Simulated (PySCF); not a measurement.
# trans-2-butenoic acid (C₄H₆O₂): NMR shifts, electronic excitations and K edges in gas and solvents

Aim: compute the NMR shifts, electronic excitations and K edges of trans-2-butenoic acid (C₄H₆O₂) (`C/C=C/C(=O)O`), and see what a dielectric continuum does where one was used.

Programs: PySCF 2.14.0, with density-fitted response routines of our own. Each step states its level of theory. These are calculated values for one molecule, in the gas phase or a continuum, unless marked as measured. Atoms are numbered from 0 throughout.

**Measured values to compare with.**

Muller, Mokrushina, Arlt, J. Chem. Eng. Data 57 (2012) 1231, supporting information reports: dipole moment (phase not stated) 2.13 D.

The runs below are set against these values where they give the same quantity.

### Step 1. The starting structure

12 atoms, charge 0, multiplicity 1; geometry from: GFN2-xTB.

Bonds of the start (Å): C0–C1 1.48, C1–C2 1.33, C2–C3 1.47, C3–O4 1.21, C3–O5 1.35, C0–H6 1.09, C0–H7 1.09, C0–H8 1.09, C1–H9 1.08, C2–H10 1.08, O5–H11 0.97.

### Step 2. Geometry optimisation at PBE0-D3(BJ)/def2-SVP

The job: settings as JSON, then the geometry in Å.

```
{"job": {"xc": "PBE0", "basis": "def2-SVP", "d3": "d3bj", "grid": 1, "kind": "geom"}, "charge": 0, "multiplicity": 1}
C      2.015071     0.288983    -0.035355
C      0.535535     0.384650     0.028510
C     -0.292260    -0.652404    -0.075139
C     -1.753496    -0.540004    -0.010131
O     -2.515015    -1.471965    -0.100321
O     -2.197178     0.719867     0.164293
H      2.451109     0.680135     0.883317
H      2.339523    -0.738543    -0.175606
H      2.390924     0.898503    -0.856655
H      0.124455     1.375487     0.168876
H      0.068579    -1.661019    -0.215964
H     -3.166049     0.715625     0.198148
```

Run with:

```bash
$ OMP_NUM_THREADS=1 python probes_run.py task.json out
```

The driver reads the jobs from task.json and runs them one after another.

Standard output:

```text
step   0  E = -305.92222161  max force = 0.013235
step   1  E = -305.92292164  max force = 0.002636
step   2  E = -305.92325724  max force = 0.004531
step   3  E = -305.92334574  max force = 0.001847
step   4  E = -305.92337095  max force = 0.002008
step   5  E = -305.92339130  max force = 0.000574
step   6  E = -305.92339444  max force = 0.000955
step   7  E = -305.92340385  max force = 0.000354
optimisation converged
```

Wall time 37 s (1 thread, shared host).

The steps of the relaxation:

| step | energy from step 0 (eV) | largest force component (eV/Å) |
| --- | --- | --- |
| 0 | 0.0000 | 0.6806 |
| 1 | -0.0190 | 0.1355 |
| 2 | -0.0282 | 0.2330 |
| 3 | -0.0306 | 0.0950 |
| 4 | -0.0313 | 0.1033 |
| 5 | -0.0318 | 0.0295 |
| 6 | -0.0319 | 0.0491 |
| 7 | -0.0322 | 0.0182 |

Distances of close pairs at the start and the end, largest changes first:

| bond | before (Å) | after (Å) | change (Å) |
| --- | --- | --- | --- |
| C1–H9 | 1.082 | 1.096 | +0.014 |
| C0–H6 | 1.090 | 1.103 | +0.013 |
| C0–H8 | 1.090 | 1.103 | +0.013 |
| C2–H10 | 1.080 | 1.093 | +0.013 |
| C0–H7 | 1.087 | 1.099 | +0.012 |
| C1–C2 | 1.331 | 1.340 | +0.009 |
| C2–C3 | 1.467 | 1.474 | +0.007 |
| C0–C1 | 1.484 | 1.487 | +0.003 |

The final coordinates are the input of the step that follows.

| at the end point | value |
| --- | --- |
| point group (found at 0.08 Å tolerance) | Cs |
| rotational constants (GHz, main isotopes) | 9.982, 1.940, 1.641 |
| dipole moment (D) | 2.67 |

### Step 3. Nuclear shieldings: PBE0/pcSseg-1 in dichloromethane

The job: settings as JSON, then the geometry in Å.

```
{"job": {"kind": "nmr", "xc": "PBE0", "basis": "pcSseg-1", "solvent": "dichloromethane", "pop": true}, "charge": 0, "multiplicity": 1}
C      2.227027     0.268936    -0.027910
C      0.747933     0.397631    -0.103559
C     -0.110576    -0.625966    -0.203860
C     -1.574919    -0.472470    -0.263505
O     -2.349065    -1.395440    -0.326273
O     -1.989144     0.806894    -0.241713
H      2.608397     0.713492     0.906710
H      2.554493    -0.779172    -0.074737
H      2.708050     0.824160    -0.850344
H      0.331320     1.411034    -0.072754
H      0.231275    -1.663924    -0.240892
H     -2.956349     0.772056    -0.281463
```

Level: GIAO PBE0/pcSseg-1 NMR shielding, non-relativistic, IEF-PCM dichloromethane.

Standard output:

```text
coarse grid: 10240 points
cycle   1  E = -305.9177523056  dE =  8.848e-01  |g| = 8.946e-01  |ddm| = 3.065e+00
cycle   2  E = -305.6866888907  dE =  2.311e-01  |g| = 1.446e+00  |ddm| = 1.636e+00
cycle   3  E = -306.0547971802  dE = -3.681e-01  |g| = 2.224e-01  |ddm| = 1.148e+00
cycle   4  E = -306.0637188979  dE = -8.922e-03  |g| = 6.140e-02  |ddm| = 1.857e-01
cycle   5  E = -306.0642797575  dE = -5.609e-04  |g| = 1.850e-02  |ddm| = 4.299e-02
cycle   6  E = -306.0643556737  dE = -7.592e-05  |g| = 3.672e-03  |ddm| = 1.520e-02
cycle   7  E = -306.0643581153  dE = -2.442e-06  |g| = 1.502e-03  |ddm| = 3.228e-03
final grid: 99480 points
cycle   8  E = -306.1203076659  dE = -1.545e-05  |g| = 1.091e-02  |ddm| = 2.110e-02
cycle   9  E = -306.1202740418  dE =  3.362e-05  |g| = 1.750e-02  |ddm| = 1.893e-02
cycle  10  E = -306.1203297226  dE = -5.568e-05  |g| = 2.023e-03  |ddm| = 1.226e-02
cycle  11  E = -306.1203304895  dE = -7.669e-07  |g| = 2.776e-04  |ddm| = 1.366e-03
cycle  12  E = -306.1203305005  dE = -1.099e-08  |g| = 1.068e-04  |ddm| = 2.255e-04
cycle  13  E = -306.1203305029  dE = -2.396e-09  |g| = 2.130e-05  |ddm| = 8.353e-05
cycle  14  E = -306.1203305030  dE = -9.300e-11  |g| = 8.622e-06  |ddm| = 2.372e-05
converged SCF energy = -306.1203305030

GIAO shielding tensors (ppm)
atom      isotropic    diamagn.    paramagn.     s11        s22        s33       span
  0 C      162.917     247.005     -84.089    147.332    159.171    182.246     34.914
  1 C       23.197     256.348    -233.151   -102.557      9.739    162.411    264.968
  2 C       57.387     254.882    -197.495    -38.908     85.850    125.220    164.129
  3 C       14.692     248.078    -233.386    -79.126     42.433     80.768    159.894
  4 O      -68.959     401.803    -470.762   -276.356   -193.551    263.030    539.386
  5 O      136.495     393.147    -256.653    -18.496    169.259    258.721    277.217
  6 H       29.036      27.302       1.734     25.478     26.714     34.917      9.439
  7 H       29.211      28.606       0.605     25.428     28.514     33.691      8.263
  8 H       29.042      26.934       2.108     25.461     26.745     34.921      9.460
  9 H       23.835      31.868      -8.033     21.054     22.123     28.329      7.275
 10 H       25.461      31.792      -6.330     23.441     23.823     29.119      5.678
 11 H       25.166      29.244      -4.079     20.596     21.791     33.110     12.514
```

Run time: 12 s. Hardware: 1 thread, shared host.

Shifts follow as δ = σ(reference) − σ, with reference shieldings (ppm) from runs at the same level and on the same kind of geometry: ¹H TMS 31.24, ¹³C TMS 185.3, ¹⁷O H2O 342.0. The references are single molecules in the same continuum, so shifts against H2O, NH3, PH3, H3PO4 or CFCl3 are not on the usual liquid scales and can be off by tens of ppm. Atoms listed in one row are averaged.

| atoms | environment | σ (ppm) | δ (ppm) |
| --- | --- | --- | --- |
| C3 | carboxylic acid carbon | 14.7 | 170.6 |
| C1 | β carbon of a C=C–C=O unit | 23.2 | 162.1 |
| C2 | α carbon of a C=C–C=O unit | 57.4 | 127.9 |
| C0 | allylic methyl carbon | 162.9 | 22.4 |
| H9 | hydrogen on a β carbon of a C=C–C=O unit | 23.84 | 7.41 |
| H11 | hydrogen on an acid hydroxyl oxygen | 25.17 | 6.08 |
| H10 | hydrogen on an α carbon of a C=C–C=O unit | 25.46 | 5.78 |
| H6, H7, H8 | hydrogen on an allylic methyl carbon | 29.10 | 2.15 |
| O4 | carbonyl oxygen | -69.0 | 411.0 |
| O5 | acid hydroxyl oxygen | 136.5 | 205.6 |

The run also stored atomic charges by several schemes (e):

| atoms | Mulliken | IAO | Hirshfeld | ESP fit |
| --- | --- | --- | --- | --- |
| C0 | -0.23 | -0.42 | -0.10 | -0.48 |
| C1 | -0.15 | -0.07 | 0.00 | 0.17 |
| C2 | -0.24 | -0.24 | -0.08 | -0.52 |
| C3 | 0.50 | 0.53 | 0.20 | 0.80 |
| O4 | -0.46 | -0.51 | -0.32 | -0.61 |
| O5 | -0.38 | -0.49 | -0.17 | -0.63 |

Mayer bond orders: C0–C1 1.07, C1–C2 1.76, C2–C3 1.05, C3–O4 1.89, C3–O5 1.16.

### Step 4. Shielding tensors: PBE0/pcSseg-1 in tetrahydrofuran

Settings changed since step 3:

```diff
@@ -1,2 +1,2 @@
-{"job": {"kind": "nmr", "xc": "PBE0", "basis": "pcSseg-1", "solvent": "dichloromethane", "pop": true}, "charge": 0, "multiplicity": 1}
+{"job": {"kind": "nmr", "xc": "PBE0", "basis": "pcSseg-1", "solvent": "tetrahydrofuran", "pop": false}, "charge": 0, "multiplicity": 1}
 C      2.227027     0.268936    -0.027910
```

With the program's defaults for keys left out, this is: GIAO PBE0/pcSseg-1 NMR shielding, non-relativistic, IEF-PCM tetrahydrofuran.

Standard output:

```text
coarse grid: 10240 points
cycle   1  E = -305.9171236186  dE =  8.854e-01  |g| = 8.951e-01  |ddm| = 3.065e+00
cycle   2  E = -305.6840593954  dE =  2.331e-01  |g| = 1.449e+00  |ddm| = 1.643e+00
cycle   3  E = -306.0542466185  dE = -3.702e-01  |g| = 2.247e-01  |ddm| = 1.155e+00
cycle   4  E = -306.0633580275  dE = -9.111e-03  |g| = 6.164e-02  |ddm| = 1.876e-01
cycle   5  E = -306.0639229240  dE = -5.649e-04  |g| = 1.863e-02  |ddm| = 4.321e-02
cycle   6  E = -306.0639999970  dE = -7.707e-05  |g| = 3.729e-03  |ddm| = 1.536e-02
cycle   7  E = -306.0640025166  dE = -2.520e-06  |g| = 1.530e-03  |ddm| = 3.288e-03
final grid: 99480 points
cycle   8  E = -306.1199529340  dE = -1.537e-05  |g| = 1.093e-02  |ddm| = 2.109e-02
cycle   9  E = -306.1199188353  dE =  3.410e-05  |g| = 1.758e-02  |ddm| = 1.900e-02
cycle  10  E = -306.1199750396  dE = -5.620e-05  |g| = 2.039e-03  |ddm| = 1.233e-02
cycle  11  E = -306.1199758181  dE = -7.785e-07  |g| = 2.783e-04  |ddm| = 1.376e-03
cycle  12  E = -306.1199758291  dE = -1.104e-08  |g| = 1.071e-04  |ddm| = 2.260e-04
cycle  13  E = -306.1199758315  dE = -2.416e-09  |g| = 2.187e-05  |ddm| = 8.419e-05
cycle  14  E = -306.1199758316  dE = -9.766e-11  |g| = 8.762e-06  |ddm| = 2.430e-05
converged SCF energy = -306.1199758316

GIAO shielding tensors (ppm)
atom      isotropic    diamagn.    paramagn.     s11        s22        s33       span
  0 C      162.918     246.998     -84.080    147.381    159.127    182.245     34.863
  1 C       23.414     256.360    -232.946   -102.285     10.138    162.389    264.674
  2 C       57.307     254.862    -197.555    -39.096     85.804    125.213    164.308
  3 C       14.777     248.069    -233.291    -79.260     42.828     80.764    160.024
  4 O      -70.038     401.748    -471.786   -277.982   -194.894    262.763    540.746
  5 O      136.516     393.114    -256.598    -18.192    168.814    258.926    277.118
  6 H       29.043      27.312       1.731     25.485     26.723     34.920      9.435
  7 H       29.216      28.612       0.604     25.436     28.518     33.694      8.258
  8 H       29.049      26.944       2.105     25.468     26.754     34.924      9.457
  9 H       23.847      31.876      -8.030     21.074     22.129     28.336      7.262
 10 H       25.462      31.791      -6.329     23.446     23.816     29.126      5.680
 11 H       25.195      29.269      -4.074     20.619     21.838     33.128     12.509
```

Run time: 11 s. Hardware: 1 thread, shared host.

Key values: δ C3 170.5, C1 161.9, C2 128.0, C0 22.4, H9 7.40, H11 6.05 ppm.

### Step 5. TDDFT and polarisability: wB97X-D/def2-SVPD

Settings changed since step 4:

```diff
@@ -1,2 +1,2 @@
-{"job": {"kind": "nmr", "xc": "PBE0", "basis": "pcSseg-1", "solvent": "tetrahydrofuran", "pop": false}, "charge": 0, "multiplicity": 1}
+{"job": {"kind": "uv", "xc": "wB97X-D", "basis": "def2-SVPD", "dynamic": true, "nstates": 6, "ntriplets": 0}, "charge": 0, "multiplicity": 1}
 C      2.227027     0.268936    -0.027910
```

Method: TDDFT wB97X-D/def2-SVPD, vertical, gas phase, core orbitals frozen in the response.

Standard output:

```text
coarse grid: 10240 points
cycle   1  E = -305.9563562043  dE =  9.919e-01  |g| = 9.163e-01  |ddm| = 5.005e+00
cycle   2  E = -305.8481642663  dE =  1.082e-01  |g| = 1.249e+00  |ddm| = 2.576e+00
cycle   3  E = -306.1218909708  dE = -2.737e-01  |g| = 1.506e-01  |ddm| = 1.546e+00
cycle   4  E = -306.1256682515  dE = -3.777e-03  |g| = 6.041e-02  |ddm| = 2.317e-01
cycle   5  E = -306.1263491821  dE = -6.809e-04  |g| = 1.145e-02  |ddm| = 8.724e-02
cycle   6  E = -306.1263850754  dE = -3.589e-05  |g| = 3.980e-03  |ddm| = 3.452e-02
cycle   7  E = -306.1263902293  dE = -5.154e-06  |g| = 1.270e-03  |ddm| = 1.206e-02
final grid: 99480 points
cycle   8  E = -306.1801636066  dE = -7.814e-05  |g| = 3.700e-03  |ddm| = 1.430e-01
cycle   9  E = -306.1801655754  dE = -1.969e-06  |g| = 3.014e-03  |ddm| = 1.634e-02
cycle  10  E = -306.1801675826  dE = -2.007e-06  |g| = 6.705e-04  |ddm| = 4.845e-03
cycle  11  E = -306.1801677135  dE = -1.309e-07  |g| = 2.294e-04  |ddm| = 2.037e-03
cycle  12  E = -306.1801677261  dE = -1.264e-08  |g| = 1.099e-04  |ddm| = 3.965e-04
cycle  13  E = -306.1801677291  dE = -2.981e-09  |g| = 3.341e-05  |ddm| = 2.725e-04
cycle  14  E = -306.1801677296  dE = -4.627e-10  |g| = 7.493e-06  |ddm| = 1.202e-04
converged SCF energy = -306.1801677296

Static polarisability (au): isotropic 59.516, principal 40.152 54.447 83.949

Singlet excitations
state   eV       nm        f      main configurations
  1   5.1925    238.8   0.00007   H-1->L 0.93
  2   6.3572    195.0   0.53306   H->L 0.95
  3   7.4114    167.3   0.05686   H-2->L 0.83, H-1->L+1 0.10
  4   7.6123    162.9   0.00010   H-3->L 0.90
  5   7.8922    157.1   0.00969   H->L+1 0.75, H->L+2 0.15
  6   8.0561    153.9   0.08063   H-1->L+1 0.70, H-2->L 0.12
```

Run time: 27 s. Hardware: 1 thread, shared host.

Frontier orbitals and where they lie:

| orbital | eV | atoms |
| --- | --- | --- |
| HOMO−3 | -12.45 | C1 26 %, C0 20 %, H9 15 % |
| HOMO−2 | -11.37 | O5 47 %, O4 36 %, C3 12 % |
| HOMO−1 | -10.11 | O4 68 %, O5 11 %, C3 9 % |
| HOMO | -9.84 | C2 35 %, C1 30 %, O4 10 % |
| LUMO | 0.44 | C1 28 %, C3 18 %, C2 18 % |
| LUMO+1 | 2.11 | O5 28 %, C3 19 %, H11 12 % |
| LUMO+2 | 2.55 | C0 33 %, O5 13 %, H7 11 % |

With each of the 6 states as a Gaussian band of 0.4 eV half-width at 1/e, the curve within the window shown has maxima at 195 nm (ε 22,000), 155 nm (ε 3,800) L/(mol cm). Beyond the last state computed it falls off for lack of states. The curve at chosen wavelengths:

(nm, ε (L/mol/cm)): (148, 1971), (153, 3699), (158, 3523), (163, 2952), (167, 2653), (172, 2033), (177, 2532), (182, 6618), (187, 14205), (192, 20577), (196, 21330), (201, 16795), (206, 10059), (211, 4766), (216, 1848), (221, 604), (225, 223), (230, 59), (235, 16), (240, 6), (245, 3), (250, 2), (254, 2), (259, 1), (264, 1), (269, 0)

Further results of this job:

| property | computed | measured |
| --- | --- | --- |
| dipole moment (D) | 2.97 | 2.13 |
| polarisability (Å³) | 8.82 | – |
| HOMO–LUMO gap (eV) | 10.28 | – |
| −ε(HOMO) (eV) | 9.84 | – |
| C6 with itself (au) | 1436 | – |

Measured: unstated (gas or solution; conformer average); Muller, Mokrushina, Arlt, J. Chem. Eng. Data 57 (2012) 1231, supporting information.

(Part 1 of 2 ends here.)
